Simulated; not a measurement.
**Mg₂− (quartet): r2SCANh, wB97M-V over a scan of the distance Mg1–Mg2, aug-cc-pVDZ**

Aim: run Mg₂− (quartet) with these functionals over a scan of the distance Mg1–Mg2, and hold them against the top wave-function level at the same points.

Program: an electronic-structure code, Gaussian basis. Level of theory: aug-cc-pVDZ, all electrons in the functionals. These are calculated values, not measurements.

To be run: r2SCANh, wB97M-V, at 2.207 Å; 2.426 Å; 2.707 Å; 3.031 Å; 3.336 Å; 3.708 Å; 4.254 Å; 5.028 Å; 6.087 Å; 7.250 Å; 9.203 Å (not every functional at every point).

36 further runs of the same task are left out: 12 for a known fault of the program, 23 that didn't finish, 1 set aside as unsound or not needed.

**1. The system**

The geometry derives from a PBE0/def2-TZVPD stationary point (not a proven minimum). One bond is set to the value named and the two fragments are kept rigid.

2 atoms, charge -1, spin multiplicity 4.

Atoms are counted from 1 here; the program's logs count them from 0.

Bond lengths: Mg1–Mg2 2.707 Å.

No dispersion term is added; wB97M-V holds VV10 nonlocal correlation.

The geometry shown and the zero of energy belong to the point 2.707 Å. The yardstick, UCCSDT(Q), and other wave-function levels (R restricted, U unrestricted, valence and pair active spaces) come from earlier runs.

**2. r2SCANh, 2.207 Å**

The input, in.yaml:

```yaml
crystal:
  periodic: [false, false, false]
  atoms:
    - {symbol: Mg, position_ang: [0.000000, 0.000000, 0.000000]}
    - {symbol: Mg, position_ang: [0.000000, 0.000000, 2.207000]}
basis:
  gaussian: {orbitals: aug-cc-pVDZ}
total_charge: -1
magnetization: {spin_polarized: true, initial_magnetization: 3}
hamiltonian: {xc: {name: r2SCANh}}
```

Started as:

```console
dft run in.yaml --threads 1 --pin off --events-out ev --progress --plain --max-ram 2393MiB
```

The program printed:

```text
Functional definition: r2SCANh
  name "r2SCANh"
  cite "Bursch, Neugebauer, Ehlert & Grimme, J. Chem. Phys. 156, 134105 (2022) doi:10.1063/5.0086040"
  cite "Furness, Kaplan, Ning, Perdew & Sun, J. Phys. Chem. Lett. 11, 8208 (2020) doi:10.1021/acs.jpclett.0c02405"
  cite "Furness, Kaplan, Ning, Perdew & Sun, J. Phys. Chem. Lett. 11, 9248 (2020) doi:10.1021/acs.jpclett.0c03077"
  parent r2scan
  parameter a = 0.1
  parameter k0 = 0.174
  parameter k1 = 0.065
  parameter a1 = 4.9479
  exchange = (1 - a)*r2scan_x(k0 = k0, k1 = k1, a1 = a1) + a*exact_x
  correlation = r2scan_c
526 factors; integrals over basis functions are off by at most 9.5e-4 eV
mean field evaluation 1: about -10884.5985 eV, gradient 4.9e0 eV
mean field evaluation 2: about -10884.7488 eV, gradient 4.2e0 eV
mean field evaluation 4: about -10885.0875 eV, gradient 2.4e-1 eV
mean field evaluation 8: about -10885.2287 eV, gradient 8.9e-3 eV
mean field evaluation 16: about -10885.2287 eV, gradient 4.3e-5 eV
mean field evaluation 32: about -10884.6602 eV, gradient 6.8e-3 eV
mean field evaluation 64: about -10885.1466 eV, gradient 6.8e-1 eV
mean field -10885.22871764 eV, -400.0247771002 hartree, gradient 2.8e-5 eV, S^2 3.777847; 9 other end points of the search recorded, 0 dependent functions left out
reference -10885.22885814 eV, -400.0247822635 hartree; 14, 11 occupied and 40, 43 virtual orbitals, 526 factors
Total energy: -10885.22885814 eV, -400.0247822635 hartree
```

It took 21 s on 1 thread of Arm Neoverse V1, shared host.

From the report: ⟨S²⟩ of the determinant 3.778 (pure quartet: 3.75).

**3. r2SCANh, 2.426 Å**

in.yaml: that of step 2 with these lines changed.

```diff
@@ -4,3 +4,3 @@
     - {symbol: Mg, position_ang: [0.000000, 0.000000, 0.000000]}
-    - {symbol: Mg, position_ang: [0.000000, 0.000000, 2.207000]}
+    - {symbol: Mg, position_ang: [0.000000, 0.000000, 2.426000]}
 basis:
```

Same command.

The program printed, cut to the lines that bear on the results:

```text
Functional definition: r2SCANh
  name "r2SCANh"
  cite "Bursch, Neugebauer, Ehlert & Grimme, J. Chem. Phys. 156, 134105 (2022) doi:10.1063/5.0086040"
  cite "Furness, Kaplan, Ning, Perdew & Sun, J. Phys. Chem. Lett. 11, 8208 (2020) doi:10.1021/acs.jpclett.0c02405"
  cite "Furness, Kaplan, Ning, Perdew & Sun, J. Phys. Chem. Lett. 11, 9248 (2020) doi:10.1021/acs.jpclett.0c03077"
  parent r2scan
[...]
526 factors; integrals over basis functions are off by at most 7.9e-4 eV
[...]
mean field -10885.76832657 eV, -400.0446073625 hartree, gradient 1.7e-5 eV, S^2 3.787948; 9 other end points of the search recorded, 0 dependent functions left out
reference -10885.76846937 eV, -400.0446126106 hartree; 14, 11 occupied and 40, 43 virtual orbitals, 526 factors
Total energy: -10885.76846937 eV, -400.0446126106 hartree
```

Run time: 22 s. Hardware: 1 thread of Arm Neoverse V1, shared host.

From the report: ⟨S²⟩ of the determinant 3.788 (pure quartet: 3.75).

**4. r2SCANh, 2.707 Å**

in.yaml: that of step 3 with these lines changed.

```diff
@@ -4,3 +4,3 @@
     - {symbol: Mg, position_ang: [0.000000, 0.000000, 0.000000]}
-    - {symbol: Mg, position_ang: [0.000000, 0.000000, 2.426000]}
+    - {symbol: Mg, position_ang: [0.000000, 0.000000, 2.706600]}
 basis:
```

Same command.

The program printed, cut to the lines that bear on the results:

```text
Functional definition: r2SCANh
  name "r2SCANh"
  cite "Bursch, Neugebauer, Ehlert & Grimme, J. Chem. Phys. 156, 134105 (2022) doi:10.1063/5.0086040"
  cite "Furness, Kaplan, Ning, Perdew & Sun, J. Phys. Chem. Lett. 11, 8208 (2020) doi:10.1021/acs.jpclett.0c02405"
  cite "Furness, Kaplan, Ning, Perdew & Sun, J. Phys. Chem. Lett. 11, 9248 (2020) doi:10.1021/acs.jpclett.0c03077"
  parent r2scan
[...]
526 factors; integrals over basis functions are off by at most 5.2e-4 eV
[...]
mean field -10885.96405611 eV, -400.0518002906 hartree, gradient 1.9e-6 eV, S^2 3.801044; 13 other end points of the search recorded, 0 dependent functions left out
reference -10885.96420139 eV, -400.0518056294 hartree; 14, 11 occupied and 40, 43 virtual orbitals, 526 factors
Total energy: -10885.96420139 eV, -400.0518056294 hartree
```

It took 46 s on 1 thread of Arm Neoverse V1, shared host.

From the report: ⟨S²⟩ of the determinant 3.801 (pure quartet: 3.75).

**5. r2SCANh, 3.031 Å**

in.yaml: that of step 4 with these lines changed.

```diff
@@ -4,3 +4,3 @@
     - {symbol: Mg, position_ang: [0.000000, 0.000000, 0.000000]}
-    - {symbol: Mg, position_ang: [0.000000, 0.000000, 2.706600]}
+    - {symbol: Mg, position_ang: [0.000000, 0.000000, 3.031000]}
 basis:
```

The command is unchanged.

The program printed, cut to the lines that bear on the results:

```text
Functional definition: r2SCANh
  name "r2SCANh"
  cite "Bursch, Neugebauer, Ehlert & Grimme, J. Chem. Phys. 156, 134105 (2022) doi:10.1063/5.0086040"
  cite "Furness, Kaplan, Ning, Perdew & Sun, J. Phys. Chem. Lett. 11, 8208 (2020) doi:10.1021/acs.jpclett.0c02405"
  cite "Furness, Kaplan, Ning, Perdew & Sun, J. Phys. Chem. Lett. 11, 9248 (2020) doi:10.1021/acs.jpclett.0c03077"
  parent r2scan
[...]
526 factors; integrals over basis functions are off by at most 7.2e-4 eV
[...]
mean field -10885.84229849 eV, -400.0473257806 hartree, gradient 1.9e-6 eV, S^2 3.816588; 18 other end points of the search recorded, 0 dependent functions left out
reference -10885.84244654 eV, -400.0473312213 hartree; 14, 11 occupied and 40, 43 virtual orbitals, 526 factors
Total energy: -10885.84244654 eV, -400.0473312213 hartree
```

Wall time 77 s (1 thread of Arm Neoverse V1, shared host).

From the report: ⟨S²⟩ of the determinant 3.817 (pure quartet: 3.75).

From 2.707 Å: +11.7 kJ/mol.

**6. r2SCANh, 3.336 Å**

in.yaml: that of step 5 with these lines changed.

```diff
@@ -4,3 +4,3 @@
     - {symbol: Mg, position_ang: [0.000000, 0.000000, 0.000000]}
-    - {symbol: Mg, position_ang: [0.000000, 0.000000, 3.031000]}
+    - {symbol: Mg, position_ang: [0.000000, 0.000000, 3.336000]}
 basis:
```

The command is unchanged.

The program printed, cut to the lines that bear on the results:

```text
Functional definition: r2SCANh
  name "r2SCANh"
  cite "Bursch, Neugebauer, Ehlert & Grimme, J. Chem. Phys. 156, 134105 (2022) doi:10.1063/5.0086040"
  cite "Furness, Kaplan, Ning, Perdew & Sun, J. Phys. Chem. Lett. 11, 8208 (2020) doi:10.1021/acs.jpclett.0c02405"
  cite "Furness, Kaplan, Ning, Perdew & Sun, J. Phys. Chem. Lett. 11, 9248 (2020) doi:10.1021/acs.jpclett.0c03077"
  parent r2scan
[...]
526 factors; integrals over basis functions are off by at most 6.7e-4 eV
[...]
mean field -10885.61160178 eV, -400.0388478329 hartree, gradient 9.8e-6 eV, S^2 3.799847; 24 other end points of the search recorded, 0 dependent functions left out
reference -10885.61175970 eV, -400.0388536362 hartree; 14, 11 occupied and 40, 43 virtual orbitals, 526 factors
Total energy: -10885.61175970 eV, -400.0388536362 hartree
```

It took 70 s on 1 thread of Arm Neoverse V1, shared host.

From the report: ⟨S²⟩ of the determinant 3.800 (pure quartet: 3.75).

From 2.707 Å: +34.0 kJ/mol.

**7. r2SCANh, 3.708 Å**

in.yaml: that of step 6 with these lines changed.

```diff
@@ -4,3 +4,3 @@
     - {symbol: Mg, position_ang: [0.000000, 0.000000, 0.000000]}
-    - {symbol: Mg, position_ang: [0.000000, 0.000000, 3.336000]}
+    - {symbol: Mg, position_ang: [0.000000, 0.000000, 3.708000]}
 basis:
```

Same command.

The program printed, cut to the lines that bear on the results:

```text
Functional definition: r2SCANh
  name "r2SCANh"
  cite "Bursch, Neugebauer, Ehlert & Grimme, J. Chem. Phys. 156, 134105 (2022) doi:10.1063/5.0086040"
  cite "Furness, Kaplan, Ning, Perdew & Sun, J. Phys. Chem. Lett. 11, 8208 (2020) doi:10.1021/acs.jpclett.0c02405"
  cite "Furness, Kaplan, Ning, Perdew & Sun, J. Phys. Chem. Lett. 11, 9248 (2020) doi:10.1021/acs.jpclett.0c03077"
  parent r2scan
[...]
526 factors; integrals over basis functions are off by at most 5.9e-4 eV
[...]
mean field -10885.31623745 eV, -400.0279933939 hartree, gradient 8.0e-7 eV, S^2 3.757793; 30 other end points of the search recorded, 0 dependent functions left out
reference -10885.31639670 eV, -400.0279992464 hartree; 14, 11 occupied and 40, 43 virtual orbitals, 526 factors
Total energy: -10885.31639670 eV, -400.0279992464 hartree
```

Run time: 99 s. Hardware: 1 thread of Arm Neoverse V1, shared host.

From the report: ⟨S²⟩ of the determinant 3.758 (pure quartet: 3.75).

From 2.707 Å: +62.5 kJ/mol.

**8. r2SCANh, 4.254 Å**

in.yaml: that of step 7 with these lines changed.

```diff
@@ -4,3 +4,3 @@
     - {symbol: Mg, position_ang: [0.000000, 0.000000, 0.000000]}
-    - {symbol: Mg, position_ang: [0.000000, 0.000000, 3.708000]}
+    - {symbol: Mg, position_ang: [0.000000, 0.000000, 4.254000]}
 basis:
```

Launched as before.

The program printed, cut to the lines that bear on the results:

```text
Functional definition: r2SCANh
  name "r2SCANh"
  cite "Bursch, Neugebauer, Ehlert & Grimme, J. Chem. Phys. 156, 134105 (2022) doi:10.1063/5.0086040"
  cite "Furness, Kaplan, Ning, Perdew & Sun, J. Phys. Chem. Lett. 11, 8208 (2020) doi:10.1021/acs.jpclett.0c02405"
  cite "Furness, Kaplan, Ning, Perdew & Sun, J. Phys. Chem. Lett. 11, 9248 (2020) doi:10.1021/acs.jpclett.0c03077"
  parent r2scan
[...]
526 factors; integrals over basis functions are off by at most 4.6e-4 eV
[...]
mean field -10884.99210261 eV, -400.0160816582 hartree, gradient 3.4e-6 eV, S^2 3.769437; 16 other end points of the search recorded, 0 dependent functions left out
reference -10884.99226239 eV, -400.0160875301 hartree; 14, 11 occupied and 40, 43 virtual orbitals, 526 factors
Total energy: -10884.99226239 eV, -400.0160875301 hartree
```

Wall time 57 s (1 thread of Arm Neoverse V1, shared host).

From the report: ⟨S²⟩ of the determinant 3.769 (pure quartet: 3.75).

From 2.707 Å: +93.8 kJ/mol.

**9. r2SCANh, 5.028 Å**

in.yaml: that of step 8 with these lines changed.

```diff
@@ -4,3 +4,3 @@
     - {symbol: Mg, position_ang: [0.000000, 0.000000, 0.000000]}
-    - {symbol: Mg, position_ang: [0.000000, 0.000000, 4.254000]}
+    - {symbol: Mg, position_ang: [0.000000, 0.000000, 5.028000]}
 basis:
```

The command is unchanged.

The program printed, cut to the lines that bear on the results:

```text
Functional definition: r2SCANh
  name "r2SCANh"
  cite "Bursch, Neugebauer, Ehlert & Grimme, J. Chem. Phys. 156, 134105 (2022) doi:10.1063/5.0086040"
  cite "Furness, Kaplan, Ning, Perdew & Sun, J. Phys. Chem. Lett. 11, 8208 (2020) doi:10.1021/acs.jpclett.0c02405"
  cite "Furness, Kaplan, Ning, Perdew & Sun, J. Phys. Chem. Lett. 11, 9248 (2020) doi:10.1021/acs.jpclett.0c03077"
  parent r2scan
[...]
526 factors; integrals over basis functions are off by at most 3.8e-4 eV
[...]
mean field -10884.75616268 eV, -400.0074110258 hartree, gradient 8.6e-6 eV, S^2 3.760739; 13 other end points of the search recorded, 0 dependent functions left out
reference -10884.75632393 eV, -400.0074169516 hartree; 14, 11 occupied and 40, 43 virtual orbitals, 526 factors
Total energy: -10884.75632393 eV, -400.0074169516 hartree
```

Run time: 52 s. Hardware: 1 thread of Arm Neoverse V1, shared host.

From the report: ⟨S²⟩ of the determinant 3.761 (pure quartet: 3.75).

From 2.707 Å: +116.5 kJ/mol.

**10. r2SCANh, 6.087 Å**

in.yaml: that of step 9 with these lines changed.

```diff
@@ -4,3 +4,3 @@
     - {symbol: Mg, position_ang: [0.000000, 0.000000, 0.000000]}
-    - {symbol: Mg, position_ang: [0.000000, 0.000000, 5.028000]}
+    - {symbol: Mg, position_ang: [0.000000, 0.000000, 6.087000]}
 basis:
```

Launched as before.

The program printed, cut to the lines that bear on the results:

```text
Functional definition: r2SCANh
  name "r2SCANh"
  cite "Bursch, Neugebauer, Ehlert & Grimme, J. Chem. Phys. 156, 134105 (2022) doi:10.1063/5.0086040"
  cite "Furness, Kaplan, Ning, Perdew & Sun, J. Phys. Chem. Lett. 11, 8208 (2020) doi:10.1021/acs.jpclett.0c02405"
  cite "Furness, Kaplan, Ning, Perdew & Sun, J. Phys. Chem. Lett. 11, 9248 (2020) doi:10.1021/acs.jpclett.0c03077"
  parent r2scan
[...]
526 factors; integrals over basis functions are off by at most 4.8e-4 eV
[...]
mean field -10884.60116934 eV, -400.0017151254 hartree, gradient 6.2e-6 eV, S^2 3.754708; 14 other end points of the search recorded, 0 dependent functions left out
reference -10884.60133460 eV, -400.0017211987 hartree; 14, 11 occupied and 40, 43 virtual orbitals, 526 factors
Total energy: -10884.60133460 eV, -400.0017211987 hartree
```

It took 67 s on 1 thread of Arm Neoverse V1, shared host.

From the report: ⟨S²⟩ of the determinant 3.755 (pure quartet: 3.75).

From 2.707 Å: +131.5 kJ/mol.

**11. r2SCANh, 7.250 Å**

in.yaml: that of step 10 with these lines changed.

```diff
@@ -4,3 +4,3 @@
     - {symbol: Mg, position_ang: [0.000000, 0.000000, 0.000000]}
-    - {symbol: Mg, position_ang: [0.000000, 0.000000, 6.087000]}
+    - {symbol: Mg, position_ang: [0.000000, 0.000000, 7.250000]}
 basis:
```

The command is unchanged.

The program printed, cut to the lines that bear on the results:

```text
Functional definition: r2SCANh
  name "r2SCANh"
  cite "Bursch, Neugebauer, Ehlert & Grimme, J. Chem. Phys. 156, 134105 (2022) doi:10.1063/5.0086040"
  cite "Furness, Kaplan, Ning, Perdew & Sun, J. Phys. Chem. Lett. 11, 8208 (2020) doi:10.1021/acs.jpclett.0c02405"
  cite "Furness, Kaplan, Ning, Perdew & Sun, J. Phys. Chem. Lett. 11, 9248 (2020) doi:10.1021/acs.jpclett.0c03077"
  parent r2scan
[...]
526 factors; integrals over basis functions are off by at most 3.1e-4 eV
[...]
mean field -10884.52496354 eV, -399.9989146141 hartree, gradient 5.3e-6 eV, S^2 3.752963; 7 other end points of the search recorded, 0 dependent functions left out
reference -10884.52513623 eV, -399.9989209602 hartree; 14, 11 occupied and 40, 43 virtual orbitals, 526 factors
Total energy: -10884.52513623 eV, -399.9989209602 hartree
```

Wall time 81 s (1 thread of Arm Neoverse V1, shared host).

From the report: ⟨S²⟩ of the determinant 3.753 (pure quartet: 3.75).

From 2.707 Å: +138.8 kJ/mol.

**12. wB97M-V, 2.207 Å**

The input, in.yaml:

```yaml
crystal:
  periodic: [false, false, false]
  atoms:
    - {symbol: Mg, position_ang: [0.000000, 0.000000, 0.000000]}
    - {symbol: Mg, position_ang: [0.000000, 0.000000, 2.207000]}
basis:
  gaussian: {orbitals: aug-cc-pVDZ}
total_charge: -1
magnetization: {spin_polarized: true, initial_magnetization: 3}
hamiltonian: {xc: {name: wB97M-V}}
output: {orbitals: {seedname: orbitals}}
```

Same command.

The program printed, cut to the lines that bear on the results:

```text
Functional definition: wB97M-V
  name "wB97M-V"
  cite "Mardirossian & Head-Gordon, J. Chem. Phys. 144, 214110 (2016) doi:10.1063/1.4952647"
  cite "Becke, J. Chem. Phys. 107, 8554 (1997) doi:10.1063/1.475007"
  cite "Vydrov & Van Voorhis, J. Chem. Phys. 133, 244103 (2010) doi:10.1063/1.3521275"
  # Of w^i u^j: cxij and so on, Table III.
[...]
  gx(w, u) = 1 - cx + cx01*u + cx10*w
  gss(w, u) = css00 + css04*u^4 + css10*w + css20*w^2 + css43*w^4*u^3
  gos(w, u) = cos00 + cos10*w + (cos20 + cos21*u)*w^2 + (cos60 + cos61*u)*w^6
[...]
      + integral(e_c_pw_mod_opposite_spin*gos(b97_w_opposite, b97_u_opposite)) + vv10(b, c)
526 factors; integrals over basis functions are off by at most 9.5e-4 eV
236 factors; integrals over basis functions are off by at most 3.1e-5 eV
[...]
mean field -10885.66525093 eV, -400.0408194029 hartree, gradient 1.7e-5 eV, S^2 3.768902; 5 other end points of the search recorded, 0 dependent functions left out
reference -10885.66520380 eV, -400.0408176706 hartree; 14, 11 occupied and 40, 43 virtual orbitals, 526 factors
Total energy: -10885.66520380 eV, -400.0408176706 hartree
```

Run time: 38 s. Hardware: 1 thread of Arm Neoverse V1, shared host; peak memory 0.27 GiB.

From the report: ⟨S²⟩ of the determinant 3.769 (pure quartet: 3.75).

**13. wB97M-V, 2.426 Å**

in.yaml: that of step 12 with these lines changed.

```diff
@@ -4,3 +4,3 @@
     - {symbol: Mg, position_ang: [0.000000, 0.000000, 0.000000]}
-    - {symbol: Mg, position_ang: [0.000000, 0.000000, 2.207000]}
+    - {symbol: Mg, position_ang: [0.000000, 0.000000, 2.426000]}
 basis:
```

Same command.

The program printed, cut to the lines that bear on the results:

```text
Functional definition: wB97M-V
  name "wB97M-V"
  cite "Mardirossian & Head-Gordon, J. Chem. Phys. 144, 214110 (2016) doi:10.1063/1.4952647"
  cite "Becke, J. Chem. Phys. 107, 8554 (1997) doi:10.1063/1.475007"
  cite "Vydrov & Van Voorhis, J. Chem. Phys. 133, 244103 (2010) doi:10.1063/1.3521275"
  # Of w^i u^j: cxij and so on, Table III.
[...]
  gx(w, u) = 1 - cx + cx01*u + cx10*w
  gss(w, u) = css00 + css04*u^4 + css10*w + css20*w^2 + css43*w^4*u^3
  gos(w, u) = cos00 + cos10*w + (cos20 + cos21*u)*w^2 + (cos60 + cos61*u)*w^6
[...]
      + integral(e_c_pw_mod_opposite_spin*gos(b97_w_opposite, b97_u_opposite)) + vv10(b, c)
526 factors; integrals over basis functions are off by at most 7.9e-4 eV
236 factors; integrals over basis functions are off by at most 3.2e-5 eV
[...]
mean field -10886.15963825 eV, -400.0589878015 hartree, gradient 6.6e-6 eV, S^2 3.770831; 4 other end points of the search recorded, 0 dependent functions left out
reference -10886.15959046 eV, -400.0589860453 hartree; 14, 11 occupied and 40, 43 virtual orbitals, 526 factors
Total energy: -10886.15959046 eV, -400.0589860453 hartree
```

It took 39 s on 1 thread of Arm Neoverse V1, shared host; peak memory 0.27 GiB.

From the report: ⟨S²⟩ of the determinant 3.771 (pure quartet: 3.75).

**14. wB97M-V, 2.707 Å**

The input, in.yaml:

```yaml
crystal:
  periodic: [false, false, false]
  atoms:
    - {symbol: Mg, position_ang: [0.000000, 0.000000, 0.000000]}
    - {symbol: Mg, position_ang: [0.000000, 0.000000, 2.706600]}
basis:
  gaussian: {orbitals: aug-cc-pVDZ}
total_charge: -1
magnetization: {spin_polarized: true, initial_magnetization: 3}
hamiltonian: {xc: {name: wB97M-V}}
output: {forces: true, orbitals: {seedname: orbitals}}
```

The command is unchanged.

The program printed, cut to the lines that bear on the results:

```text
Functional definition: wB97M-V
  name "wB97M-V"
  cite "Mardirossian & Head-Gordon, J. Chem. Phys. 144, 214110 (2016) doi:10.1063/1.4952647"
  cite "Becke, J. Chem. Phys. 107, 8554 (1997) doi:10.1063/1.475007"
  cite "Vydrov & Van Voorhis, J. Chem. Phys. 133, 244103 (2010) doi:10.1063/1.3521275"
  # Of w^i u^j: cxij and so on, Table III.
[...]
  gx(w, u) = 1 - cx + cx01*u + cx10*w
  gss(w, u) = css00 + css04*u^4 + css10*w + css20*w^2 + css43*w^4*u^3
  gos(w, u) = cos00 + cos10*w + (cos20 + cos21*u)*w^2 + (cos60 + cos61*u)*w^6
[...]
      + integral(e_c_pw_mod_opposite_spin*gos(b97_w_opposite, b97_u_opposite)) + vv10(b, c)
526 factors; integrals over basis functions are off by at most 5.2e-4 eV
236 factors; integrals over basis functions are off by at most 3.2e-5 eV
[...]
mean field -10886.31800287 eV, -400.0648075942 hartree, gradient 7.2e-6 eV, S^2 3.772180; 4 other end points of the search recorded, 0 dependent functions left out
[...]
reference -10886.31795430 eV, -400.0648058092 hartree; 14, 11 occupied and 40, 43 virtual orbitals, 526 factors
Total energy: -10886.31795430 eV, -400.0648058092 hartree
Atom 0 at     0.000000     0.000000     0.000000 Å, force    -0.000000     0.000000     0.048702 eV/Å
Atom 1 at     0.000000     0.000000     2.706600 Å, force    -0.000000    -0.000000    -0.048702 eV/Å
Dipole moment:    -0.000000     0.000000     0.000000 e Å
```

It took 55 s on 1 thread of Arm Neoverse V1, shared host; peak memory 0.27 GiB.

From the report: ⟨S²⟩ of the determinant 3.772 (pure quartet: 3.75).

**15. wB97M-V, 3.031 Å**

The input, in.yaml:

```yaml
crystal:
  periodic: [false, false, false]
  atoms:
    - {symbol: Mg, position_ang: [0.000000, 0.000000, 0.000000]}
    - {symbol: Mg, position_ang: [0.000000, 0.000000, 3.031000]}
basis:
  gaussian: {orbitals: aug-cc-pVDZ}
total_charge: -1
magnetization: {spin_polarized: true, initial_magnetization: 3}
hamiltonian: {xc: {name: wB97M-V}}
output: {orbitals: {seedname: orbitals}}
```

Launched as before.

The program printed, cut to the lines that bear on the results:

```text
Functional definition: wB97M-V
  name "wB97M-V"
  cite "Mardirossian & Head-Gordon, J. Chem. Phys. 144, 214110 (2016) doi:10.1063/1.4952647"
  cite "Becke, J. Chem. Phys. 107, 8554 (1997) doi:10.1063/1.475007"
  cite "Vydrov & Van Voorhis, J. Chem. Phys. 133, 244103 (2010) doi:10.1063/1.3521275"
  # Of w^i u^j: cxij and so on, Table III.
[...]
  gx(w, u) = 1 - cx + cx01*u + cx10*w
  gss(w, u) = css00 + css04*u^4 + css10*w + css20*w^2 + css43*w^4*u^3
  gos(w, u) = cos00 + cos10*w + (cos20 + cos21*u)*w^2 + (cos60 + cos61*u)*w^6
[...]
      + integral(e_c_pw_mod_opposite_spin*gos(b97_w_opposite, b97_u_opposite)) + vv10(b, c)
526 factors; integrals over basis functions are off by at most 7.2e-4 eV
236 factors; integrals over basis functions are off by at most 3.2e-5 eV
[...]
mean field -10886.16822669 eV, -400.0593034212 hartree, gradient 2.8e-6 eV, S^2 3.771145; 5 other end points of the search recorded, 0 dependent functions left out
reference -10886.16817687 eV, -400.0593015902 hartree; 14, 11 occupied and 40, 43 virtual orbitals, 526 factors
Total energy: -10886.16817687 eV, -400.0593015902 hartree
```

Run time: 1.7 min. Hardware: 1 thread of Arm Neoverse V1, shared host; peak memory 0.28 GiB.

From the report: ⟨S²⟩ of the determinant 3.771 (pure quartet: 3.75).

From 2.707 Å: +14.5 kJ/mol.

[end of part 1 of 2]
